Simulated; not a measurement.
With plane-wave PAW LDA, Bi2Se3 in the trigonal phase (R-3m; Bi on 6c, Se on 3a, Se on 6c) relaxes to a = 4.104 Å, c = 27.937 Å. Bi has 6 nearest neighbours from 2.84 Å (octahedral); Se on 3a has 6 nearest neighbours from 3.04 Å (octahedral); Se on 6c has 3 nearest neighbours from 2.84 Å (trigonal pyramidal). Its formation energy from the elements is -0.36 eV/atom, with no fitted shifts.

Electronic character: no gap, with almost no states at the Fermi level (zero-gap or semimetallic).

An equation-of-state fit gives a bulk modulus of 37.9 GPa.

Measured, for comparison: gap (eV) 0.30 [temperature not stated; as given in Sudong Park, Byungki Ryu, Journal of the Korean Physical Society (2016), arXiv:1610.06451] against 0.00 (no spin–orbit coupling); a (Å) 4.143 [temperature not stated; as given in Xin Luo, Michael B. Sullivan, Su Ying Quek, Physical Review B (2012), arXiv:1308.1523] against 4.104; c (Å) 28.636 [temperature not stated; as given in Xin Luo, Michael B. Sullivan, Su Ying Quek, Physical Review B (2012), arXiv:1308.1523] against 27.937. The calculation is for a static lattice.

The LDA relaxation kept the symmetry of its start. A crystal of weakly bound layers computed without a dispersion correction: the cell and the soft elastic constants depend strongly on that. The references are the lowest solids computed at this level, not always the standard phases. Spin–orbit coupling is left out wherever it is not named.

Potentials: the later of the program's two PAW sets.
